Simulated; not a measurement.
# BH₂OS radical: functionals against CCSD(T) at one geometry

The atoms stand at a structure displaced at random from a GFN2-xTB minimum. How far do the functionals agree with CCSD(T) there?

Computed with an electronic-structure code, Gaussian basis. Level: single points in def2-TZVPP.

Cores are frozen in the correlated methods. Orbitals are unrestricted.

### 1 Starting geometry

SMILES `O[B]S`, 5 atoms, charge 0, spin multiplicity 2.

Atoms are counted from 1 here; the program's logs count them from 0.

Bond lengths: O1–B2 1.317 Å, O1–H4 0.952 Å, B2–S3 1.780 Å, S3–H5 1.352 Å. Angles: B2–O1–H4 125.8°, O1–B2–S3 125.8°, B2–S3–H5 97.1°.

Geometry (Å):

```xyz
5
charge 0, multiplicity 2
O    -1.2076   -0.0845   -0.4534
B    -0.4693    0.8652    0.0829
S     1.2221    0.6956    0.6101
H    -0.9343   -0.9831   -0.6061
H     1.3689   -0.6073    0.2809
```

### 2 CCSD(T)/def2-TZVPP

Contents of run/in.yaml:

```yaml
crystal:
  periodic: [false, false, false]
  atoms:
    - {symbol: O, position_ang: [-1.207600, -0.084500, -0.453400]}
    - {symbol: B, position_ang: [-0.469300, 0.865200, 0.082900]}
    - {symbol: S, position_ang: [1.222100, 0.695600, 0.610100]}
    - {symbol: H, position_ang: [-0.934300, -0.983100, -0.606100]}
    - {symbol: H, position_ang: [1.368900, -0.607300, 0.280900]}
basis:
  gaussian: {orbitals: def2-TZVPP}
magnetization: {spin_polarized: true, initial_magnetization: 1}
correlation: {method: ccsd_t}
scf: {omitted_lower_state_checks: [cluster_reference]}
output: {forces: true}
```

The command line of these runs was not kept.

The program printed, shortened:

```text
Functional definition: HF
  name "HF"
  cite "Fock, Z. Phys. 61, 126 (1930) doi:10.1007/BF01340294"
  parent pbe
[...]
798 factors; integrals over basis functions are off by at most 9.8e-4 eV
[...]
mean field -13559.84503798 eV, -498.3151139528 hartree, gradient 6.6e-6 eV, S^2 0.755500; 0 other end points of the search recorded, 0 dependent functions left out
7 core orbitals not correlated: weight in the atoms' cores, before any rotation towards them, 1.000 or more for the frozen orbitals, at most 0.000 for the correlated occupied ones
reference -13559.84503798 eV, -498.3151139528 hartree; 9, 8 occupied and 116, 117 virtual orbitals, 798 factors
second order -13.27877038 eV of doubles, -0.00000000 eV of singles
cycle   1  -13.59410336 eV  change   -3.2e-1 eV  update   8.2e-2
[...]
cycle  13  -13.98812714 eV  change   -2.2e-6 eV  update   1.3e-6
perturbative correction -0.58226099 eV, -0.0213976968 hartree
[...]
working
Total energy: -13574.41542612 eV, -498.8505658405 hartree
Atom 0 at    -1.207600    -0.084500    -0.453400 Å, force    -1.702007     0.004905    -0.574171 eV/Å
Atom 1 at    -0.469300     0.865200     0.082900 Å, force     0.468694     0.127264     0.179259 eV/Å
Atom 2 at     1.222100     0.695600     0.610100 Å, force     0.705073     0.105990     0.287234 eV/Å
Atom 3 at    -0.934300    -0.983100    -0.606100 Å, force     0.530143    -0.339479     0.081981 eV/Å
Atom 4 at     1.368900    -0.607300     0.280900 Å, force    -0.001903     0.101320     0.025698 eV/Å
Dipole moment:     0.092371    -0.510356    -0.111319 e Å
Checks for a lower state left out: cluster_reference
```

It took 85 s on 4 threads, shared host; peak memory 2.6 GiB.

### 3 PBE0-D4/def2-TZVPP

Changes to run/in.yaml since step 2:

```diff
@@ -11,4 +11,3 @@
 magnetization: {spin_polarized: true, initial_magnetization: 1}
-correlation: {method: ccsd_t}
-scf: {omitted_lower_state_checks: [cluster_reference]}
-output: {forces: true}
+hamiltonian: {xc: pbe0, dispersion: d4}
+output: {forces: true, orbitals: {seedname: orbitals}}
```

The log in run was not kept; the run's report gives a total energy of -13585.879593 eV.

Wall time 1.4 s (4 threads, shared host); peak memory 0.24 GiB.

### 4 wB97M-V/def2-TZVPP

Changes to run/in.yaml since step 3:

```diff
@@ -11,3 +11,3 @@
 magnetization: {spin_polarized: true, initial_magnetization: 1}
-hamiltonian: {xc: pbe0, dispersion: d4}
-output: {forces: true, orbitals: {seedname: orbitals}}
+hamiltonian: {xc: {name: wB97M-V}}
+output: {forces: true}
```

The log in run was not kept; the run's report gives a total energy of -13591.071804 eV.

Wall time 4.3 s (4 threads, shared host); peak memory 0.36 GiB.

### 5 r2SCAN-D4/def2-TZVPP

Changes to run/in.yaml since step 4:

```diff
@@ -11,3 +11,3 @@
 magnetization: {spin_polarized: true, initial_magnetization: 1}
-hamiltonian: {xc: {name: wB97M-V}}
+hamiltonian: {xc: r2scan, dispersion: d4}
 output: {forces: true}
```

The log in run was not kept; the run's report gives a total energy of -13590.642908 eV.

Run time: 2.5 s. Hardware: 4 threads, shared host; peak memory 0.19 GiB.

### 6 PBE-D4/def2-TZVPP

Changes to run/in.yaml since step 5:

```diff
@@ -11,3 +11,3 @@
 magnetization: {spin_polarized: true, initial_magnetization: 1}
-hamiltonian: {xc: r2scan, dispersion: d4}
+hamiltonian: {xc: pbe, dispersion: d4}
 output: {forces: true}
```

The program printed, shortened:

```text
Functional definition: PBE
  name "PBE"
  cite "Perdew, Burke & Ernzerhof, Phys. Rev. Lett. 77, 3865 (1996) doi:10.1103/PhysRevLett.77.3865"
[... 1 set-up line as earlier in the session ...]
[...]
722 factors; their error is unknown
[...]
mean field -13584.80507601 eV, -499.2323784316 hartree, gradient 1.5e-5 eV, S^2 0.753268; 0 other end points of the search recorded, 0 dependent functions left out
[...]
reference -13584.80511009 eV, -499.2323796840 hartree; 16, 15 occupied and 116, 117 virtual orbitals, 722 factors
Total energy: -13584.88462226 eV, -499.2353017024 hartree
Atom 0 at    -1.207600    -0.084500    -0.453400 Å, force    -1.755998     0.600336    -0.427505 eV/Å
Atom 1 at    -0.469300     0.865200     0.082900 Å, force     0.556718     0.101204     0.201194 eV/Å
Atom 2 at     1.222100     0.695600     0.610100 Å, force     0.509374     0.553424     0.350104 eV/Å
Atom 3 at    -0.934300    -0.983100    -0.606100 Å, force     0.612219    -0.933208    -0.053669 eV/Å
Atom 4 at     1.368900    -0.607300     0.280900 Å, force     0.077686    -0.321756    -0.070124 eV/Å
Dipole moment:     0.079496    -0.506259    -0.115001 e Å
```

It took 1.1 s on 4 threads, shared host; peak memory 0.15 GiB.

### 7 r2SCAN0-D4/def2-TZVPP

Changes to run/in.yaml since step 6:

```diff
@@ -11,3 +11,3 @@
 magnetization: {spin_polarized: true, initial_magnetization: 1}
-hamiltonian: {xc: pbe, dispersion: d4}
+hamiltonian: {xc: {name: r2SCAN0}, dispersion: d4}
 output: {forces: true}
```

The log in run was not kept; the run's report gives a total energy of -13590.176488 eV.

Run time: 2.6 s. Hardware: 4 threads, shared host; peak memory 0.28 GiB.

### 8 CAM-B3LYP-D4/def2-TZVPP

Changes to run/in.yaml since step 7:

```diff
@@ -11,3 +11,3 @@
 magnetization: {spin_polarized: true, initial_magnetization: 1}
-hamiltonian: {xc: {name: r2SCAN0}, dispersion: d4}
+hamiltonian: {xc: {name: CAM-B3LYP}, dispersion: d4}
 output: {forces: true}
```

The log in run was not kept; the run's report gives a total energy of -13591.948406 eV.

Run time: 1.6 s. Hardware: 4 threads, shared host; peak memory 0.26 GiB.

### 9 The levels compared

```
      method  RMS force component (eV/Å)  RMS error against CCSD(T) (eV/Å)  angle to CCSD(T) forces (°)  dipole (D)
     CCSD(T)                       0.548                         reference                    reference        2.55
     PBE0-D4                       0.435                             0.182                         16.8        2.56
     wB97M-V                       0.443                             0.161                         14.2        2.55
   r2SCAN-D4                       0.495                             0.135                         13.7        2.54
      PBE-D4                       0.634                             0.283                         26.4        2.52
  r2SCAN0-D4                       0.381                             0.214                         16.9        2.54
CAM-B3LYP-D4                       0.406                             0.223                         21.0        2.55
```

Energy less the free neutral atoms in their ground states at the same level (atoms from separate runs):

```
      method                    rung  energy less atoms (kJ/mol)  from CCSD(T) (kJ/mol)
      PBE-D4                     GGA                     -1780.0                 -127.1
   r2SCAN-D4                meta-GGA                     -1753.8                 -100.9
     PBE0-D4                  hybrid                     -1730.7                  -77.8
  r2SCAN0-D4                  hybrid                     -1709.9                  -57.0
CAM-B3LYP-D4  range-separated hybrid                     -1723.9                  -71.0
     wB97M-V  range-separated hybrid                     -1724.8                  -71.9
Hartree-Fock            wavefunction                     -1222.3                 +430.6
         MP2            wavefunction                     -1711.4                  -58.5
        CCSD            wavefunction                     -1620.1                  +32.8
     CCSD(T)            wavefunction                     -1652.9                      0
```

What each level took, beside its miss in the forces (shared host):

```
      method   time  RMS force error (eV/Å)
     CCSD(T)   85 s                       0
     PBE0-D4  1.4 s                   0.182
     wB97M-V  4.3 s                   0.161
   r2SCAN-D4  2.5 s                   0.135
      PBE-D4  1.1 s                   0.283
  r2SCAN0-D4  2.6 s                   0.214
CAM-B3LYP-D4  1.6 s                   0.223
```

### 10 Summary of results

| quantity | value |
| --- | --- |
| energy less free atoms, CCSD(T)/def2-TZVPP | -1652.9 kJ/mol |
| RMS force component | 0.381 to 0.634 eV/Å over the methods |
| RMS force error | PBE0-D4 0.182, wB97M-V 0.161, r2SCAN-D4 0.135, PBE-D4 0.283, r2SCAN0-D4 0.214, CAM-B3LYP-D4 0.223 eV/Å |
| HOMO and LUMO, PBE0-D4 | -6.08 and -1.64 eV |
| T1 diagnostic | 0.016 |

Against CCSD(T) the functionals' energies less atoms differ by -127.1 to -57.0 kJ/mol, PBE-D4 by -127.1 kJ/mol. CCSD(T) in triple zeta still lacks some correlation energy of the bonds, so part of these gaps is its own basis error and they don't rank the functionals. The forces of r2SCAN-D4 come nearest to CCSD(T), those of PBE-D4 are farthest. Frozen-core CCSD(T) forces in triple zeta carry basis errors of their own, and this is one geometry, so small gaps rank nothing.
